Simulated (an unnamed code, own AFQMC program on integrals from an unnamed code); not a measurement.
# N₂H₂ (singlet): AFQMC on the coupled-cluster ladder at distance N1–N2 = 1.096 Å, cc-pVDZ, part 2 of 2

unnamed code, Gaussian basis, and an in-house AFQMC program on its integrals; all values are calculated; cc-pVDZ, frozen cores. The steps go on from the part before.

## 9. CCSDT(Q) on RHF

in.yaml

```yaml
crystal:
  periodic: [false, false, false]
  atoms:
    - {symbol: N, position_ang: [0.000000, -0.168498, 0.521452]}
    - {symbol: N, position_ang: [0.000000, 0.168498, -0.521452]}
    - {symbol: H, position_ang: [0.000000, 0.680423, 1.110680]}
    - {symbol: H, position_ang: [0.000000, -0.680423, -1.110680]}
basis:
  gaussian: {orbitals: cc-pVDZ}
magnetization: {spin_polarized: false}
correlation: {method: ccsdt_q, electrons: outside_noble_gas}
```

On the command line:

```bash
> dft run in.yaml --threads 1 --pin off --events-out ev --progress --plain --max-ram 1382MiB
```

The log of the run, shortened:

```text
Functional definition: HF
  name "HF"
  cite "Fock, Z. Phys. 61, 126 (1930) doi:10.1007/BF01340294"
  parent pbe
[...]
721 factors; integrals over basis functions are off by at most 1.7e-7 eV
[...]
mean field -2992.57814273 eV, -109.9752183031 hartree, gradient 4.3e-6 eV, S^2 0.000000; 0 other end points of the search recorded, 0 dependent functions left out
2 core orbitals not correlated: weight in the atoms' cores, before any rotation towards them, 1.000 or more for the frozen orbitals, at most 0.000 for the correlated occupied ones
reference -2992.57814273 eV, -109.9752183031 hartree; 6, 6 occupied and 30, 30 virtual orbitals, 721 factors
second order -8.45883744 eV of doubles, -0.00000000 eV of singles
cycle   1  -8.74776357 eV  change   -2.9e-1 eV  update   6.6e-2
[...]
cycle  15  -9.28136700 eV  change   -3.6e-7 eV  update   2.8e-7
perturbative correction -0.02281813 eV, -0.0008385506 hartree
Total energy: -3001.88232786 eV, -110.3171407999 hartree
```

Run time: 2.2 s. Hardware: 1 thread of AMD EPYC 9R45 (Zen 5), shared host.

From the report: correlation -9.3042 eV; T1 0.009; largest double amplitude 0.12.

## 10. Phaseless AFQMC, CISD trial on RHF

It reads the integrals that the CCSD(T) run on this determinant wrote.

On the command line:

```bash
> afqmc ham --method phaseless --trial cisd --walkers 60 --populations 1 --least-time 40 --time-step 0.005 --steps-per-block 50 --equilibration-blocks 28 --max-blocks 300 --target-error 0.00042 --factor-cut 1e-05 --seed 7108 --release-times 0.24,0.51,0.99,1.62,2.4 --release-step 0.03 --release-every 4 --taylor-order 6
```

The log of the run:

```text
orbitals 36  electrons 6 6  factors 290 of 358
reference energy -109.97521711 Eh
CCSD correlation -0.33156047 Eh in 10 cycles, weight of the determinant in the CISD state 0.8964
energy of the start -110.306777 Eh
 block  time / (1/Eh)  mean weight  energy / Eh
     1     0.250  1.0030  -110.302146
     2     0.500  0.9990  -110.306104
     3     0.750  1.0021  -110.308915
     4     1.000  0.9971  -110.311144
     5     1.250  1.0004  -110.315294
     6     1.500  1.0016  -110.310509
     7     1.750  1.0005  -110.319531
     8     2.000  0.9998  -110.323799
     9     2.250  1.0013  -110.315775
    10     2.500  1.0016  -110.316570
    17     4.250  0.9988  -110.317480
    25     6.250  1.0005  -110.318119
    33     8.250  0.9988  -110.319705
    41    10.250  0.9986  -110.310921
    49    12.250  1.0018  -110.312362
    57    14.250  0.9987  -110.316277
    65    16.250  1.0014  -110.313177
    73    18.250  0.9989  -110.314751
    81    20.250  0.9999  -110.420762
    89    22.250  1.0032  -110.310034
    97    24.250  0.9992  -110.316007
   105    26.250  0.9999  -110.309779
   113    28.250  0.9989  -110.326562
   121    30.250  1.0015  -110.321171
   129    32.250  0.9974  -110.316334
   137    34.250  1.0018  -110.317780
   145    36.250  0.9991  -110.318617
   153    38.250  0.9974  -110.321448
   161    40.250  0.9980  -110.317866
   169    42.250  1.0004  -110.321998
   177    44.250  1.0001  -110.304831
   185    46.250  0.9982  -110.317120
   193    48.250  1.0020  -110.315865
   201    50.250  1.0045  -110.320084
   209    52.250  0.9992  -110.323775
   217    54.250  1.0016  -110.311745
   225    56.250  0.9999  -110.317409
   233    58.250  1.0009  -110.315844
   241    60.250  0.9939  -110.321620
   249    62.250  0.9987  -110.321607
   257    64.250  0.9990  -110.328807
   265    66.250  1.0025  -110.320616
   273    68.250  1.0004  -110.315426
   281    70.250  0.9985  -110.314547
   289    72.250  1.0009  -110.313405
   297    74.250  0.9994  -110.336129
   305    76.250  1.0004  -110.310299
   313    78.250  1.0036  -110.308039
   321    80.250  1.0036  -110.314519
blocks merged  error / Eh  count
     1  0.000558  300
     2  0.000602  150
     4  0.000652  75
     8  0.000682  37
    16  0.000754  18
    32  0.000859  9
released: time / (1/Eh)  energy / Eh  error  mean overlap
  0.24  -110.317158  0.000832  1.0060
  0.51  -110.317597  0.000511  0.9827
  0.99  -110.317828  0.000706  0.9685
  1.62  -110.317687  0.000622  0.9551
  2.40  -110.316715  0.001053  0.9405
energy -110.317406 +/- 0.000754 Eh
```

Energy -3001.8895 ± 0.0205 eV. Caveats: constraint bias not in the error; error above the target.

## 11. Phaseless AFQMC, single-determinant trial on RHF

It reads the integrals that the CCSD(T) run on this determinant wrote.

On the command line:

```bash
> afqmc ham --method phaseless --trial hf --walkers 120 --populations 1 --least-time 40 --time-step 0.005 --steps-per-block 20 --equilibration-blocks 112 --max-blocks 600 --target-error 0.00126 --factor-cut 1e-05 --seed 9642 --taylor-order 6
```

The log of the run:

```text
orbitals 36  electrons 6 6  factors 290 of 358
reference energy -109.97521711 Eh
CCSD correlation -0.33156047 Eh in 10 cycles, weight of the determinant in the CISD state 0.8964
energy of the start -109.975217 Eh
 block  time / (1/Eh)  mean weight  energy / Eh
     1     0.100  1.0026  -110.075953
     2     0.200  1.0046  -110.129611
     3     0.300  1.0056  -110.180539
     4     0.400  1.0034  -110.217365
     5     0.500  0.9996  -110.222606
     6     0.600  0.9987  -110.253753
     7     0.700  1.0053  -110.257927
     8     0.800  0.9993  -110.258324
     9     0.900  1.0014  -110.291543
    10     1.000  1.0012  -110.294785
    18     1.800  1.0004  -110.323116
    35     3.500  1.0021  -110.323864
    52     5.200  1.0003  -110.318392
    69     6.900  1.0038  -110.368684
    86     8.600  0.9979  -110.312391
   103    10.300  0.9999  -110.334646
   120    12.000  0.9997  -110.345957
   137    13.700  0.9994  -110.290967
   154    15.400  1.0016  -110.323274
   171    17.100  0.9991  -110.310915
   188    18.800  0.9990  -110.283320
   205    20.500  1.0028  -110.364990
   222    22.200  0.9997  -110.303239
   239    23.900  1.0002  -110.282249
   256    25.600  1.0053  -110.325272
   273    27.300  1.0023  -110.374404
   290    29.000  0.9965  -110.299073
   307    30.700  0.9991  -110.323832
   324    32.400  1.0020  -110.313104
   341    34.100  0.9983  -110.373040
   358    35.800  0.9996  -110.343450
   375    37.500  1.0006  -110.369774
   392    39.200  1.0012  -110.296585
   409    40.900  0.9952  -110.309672
   426    42.600  0.9992  -110.314465
   443    44.300  0.9961  -110.292496
   460    46.000  0.9991  -110.295167
   477    47.700  0.9990  -110.356415
   494    49.400  0.9996  -110.315158
   511    51.100  0.9994  -110.323647
   528    52.800  0.9986  -110.329618
   545    54.500  1.0025  -110.290831
   562    56.200  0.9988  -110.319812
   579    57.900  0.9998  -110.330124
   596    59.600  0.9993  -110.296732
   613    61.300  1.0020  -110.412897
   630    63.000  0.9999  -110.338099
   647    64.700  1.0007  -110.302143
   664    66.400  0.9994  -110.317057
   681    68.100  1.0003  -110.357572
   698    69.800  0.9980  -110.312628
blocks merged  error / Eh  count
     1  0.001106  600
     2  0.001445  300
     4  0.001821  150
     8  0.002215  75
    16  0.002408  37
    32  0.001857  18
    64  0.002348  9
energy -110.319142 +/- 0.002408 Eh
```

Energy -3001.9368 ± 0.0655 eV. Caveats: constraint bias not in the error; error above the target.

## 12. Free-projection AFQMC, CISD trial on RHF

It reads the integrals that the CCSD(T) run on this determinant wrote.

On the command line:

```bash
> afqmc ham --method free --trial cisd --walkers 60 --time-step 0.03 --max-blocks 80 --target-error 0.00042 --factor-cut 1e-05 --seed 5424 --times 0,0.21,0.42,0.81,1.2,1.8,2.4,3 --taylor-order 8
```

The log of the run:

```text
orbitals 36  electrons 6 6  factors 290 of 358
reference energy -109.97521711 Eh
CCSD correlation -0.33156047 Eh in 10 cycles, weight of the determinant in the CISD state 0.8964
repeat  energy at the last time / Eh  error
    10  -110.320752  0.003803
    20  -110.320411  0.002124
    30  -110.318204  0.001524
    40  -110.318388  0.001233
    50  -110.317734  0.001056
    60  -110.317952  0.000958
    70  -110.317752  0.000893
    80  -110.317668  0.000847
time / (1/Eh)  energy / Eh  error  mean overlap
  0.00  -110.306677  0.000437  1.1169
  0.21  -110.312616  0.000366  1.1220
  0.42  -110.315329  0.000388  1.1135
  0.81  -110.317413  0.000401  1.1058
  1.20  -110.316908  0.000512  1.1265
  1.80  -110.316400  0.000489  1.1417
  2.40  -110.316735  0.000665  1.1634
  3.00  -110.317668  0.000847  1.1436
energy -110.317668 +/- 0.000847 Eh
```

Energy -3001.8967 ± 0.0231 eV. Caveats: remainder of the start not in the error; error above the target.

## 13. UHF

in.yaml: that of step 9 with these lines changed.

```diff
@@ -9,3 +9,4 @@
   gaussian: {orbitals: cc-pVDZ}
-magnetization: {spin_polarized: false}
-correlation: {method: ccsdt_q, electrons: outside_noble_gas}
+magnetization: {spin_polarized: true, initial_magnetization: 0}
+hamiltonian: {xc: hf}
+output: {orbitals: {seedname: orbitals}}
```

On the command line:

```bash
> dft run in.yaml --threads 1 --pin off --events-out ev --progress --plain --max-ram 1382MiB
```

The log of the run:

```text
Functional definition: HF
  name "HF"
  cite "Fock, Z. Phys. 61, 126 (1930) doi:10.1007/BF01340294"
  parent pbe
  exchange = exact_x
  correlation = 0
358 factors; integrals over basis functions are off by at most 1.4e-3 eV
mean field evaluation 1: about -2991.8310 eV, gradient 1.2e1 eV
mean field evaluation 2: about -2991.8340 eV, gradient 1.2e1 eV
mean field evaluation 4: about -2992.5712 eV, gradient 1.1e0 eV
mean field evaluation 8: about -2992.5781 eV, gradient 7.6e-6 eV
mean field -2992.57811013 eV, -109.9752171051 hartree, gradient 7.6e-6 eV, S^2 0.000000; 0 other end points of the search recorded, 0 dependent functions left out
reference -2992.57811013 eV, -109.9752171051 hartree; 8, 8 occupied and 30, 30 virtual orbitals, 358 factors
Total energy: -2992.57811013 eV, -109.9752171051 hartree
```

Wall time 0.12 s (1 thread of AMD EPYC 9R45 (Zen 5), shared host).

From the report: ⟨S²⟩ of the determinant 0.000 (pure singlet: 0.00).

## 14. AFQMC on the ladder

On the RHF determinant, counted from CCSDT(Q) (a yardstick, not exact):

| level | energy (eV) | from CCSDT(Q) (kJ/mol) | statistical error (kJ/mol) |
| --- | --- | --- | --- |
| HF | -2992.5781 | +897.7 |  |
| MP2 | -3001.0369 | +81.6 |  |
| CCSD | -3001.6003 | +27.2 |  |
| CCSD(T) | -3001.8500 | +3.1 |  |
| CCSDT(Q) | -3001.8823 | 0.0 |  |
| Phaseless AFQMC, CISD trial, step 0.005, 60 walkers | -3001.8895 | -0.7 | 2.0 |
| Phaseless AFQMC, single-determinant trial, step 0.005, 120 walkers | -3001.9368 | -5.3 | 6.3 |
| Free-projection AFQMC, CISD trial, step 0.03, 60 walkers | -3001.8967 | -1.4 | 2.2 |

The functionals' totals stand on their own zeros and serve differences with other points: PBE -3006.114 eV; r2SCAN -3007.941 eV; PBE0 -3006.287 eV; B3LYP -3009.654 eV; wB97M-V -3008.629 eV; B2PLYP -3006.711 eV.

## 15. What came out

The summary covers parts 1 to 2.

| quantity | value |
| --- | --- |
| CCSD(T) on RHF from CCSDT(Q) | +3.1 kJ/mol |
| Phaseless AFQMC, CISD trial on RHF from CCSDT(Q) | -0.7 ± 2.0 kJ/mol |
| Phaseless AFQMC, single-determinant trial on RHF from CCSDT(Q) | -5.3 ± 6.3 kJ/mol |
| Free-projection AFQMC, CISD trial on RHF from CCSDT(Q) | -1.4 ± 2.2 kJ/mol |

**Reading.** On RHF the phaseless walk with the CISD trial lies -0.7 kJ/mol from CCSDT(Q), within three error bars. Free projection has no constraint; at the last time it gives -1.4 ± 2.2 kJ/mol. Error bars are statistical and leave out the constraint, the time step and what remains of the start.
